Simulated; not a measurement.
In PBE+D3(BJ) (plane waves, PAW), Na in the bcc (W type) structure (Im-3m) relaxes to a = 4.081 Å.

Electronic character: metallic (no gap).

An equation-of-state fit gives a bulk modulus of 8.9 GPa. The relaxed-ion elastic constants in GPa are C11 = 10.1, C12 = 8.3, C44 = 7.0. The elastic constants imply a Debye temperature near 175 K.

Measured, for comparison: a (Å) 4.214 [static lattice; 0 K; as given in Daniel Mejia-Rodriguez, S. B. Trickey, Physical review. B. (2018), arXiv:1807.09216] against 4.081; B₀ (GPa) 7.9 [static lattice; 0 K; as given in Daniel Mejia-Rodriguez, S. B. Trickey, Physical review. B. (2018), arXiv:1807.09216] against 8.9; C11 (GPa) 8.2 [temperature not stated; as given in arXiv:1601.06701] against 10.1. The calculation is for a static lattice.

The cell was relaxed with PBE+D3(BJ) under the symmetry of its start. The pairwise dispersion correction was not fitted to metals. As this level gives no gap, shear constants depend on the k-mesh and smearing (Fermi–Dirac, 0.1 eV here).

Potentials: the later of the program's two PAW sets.
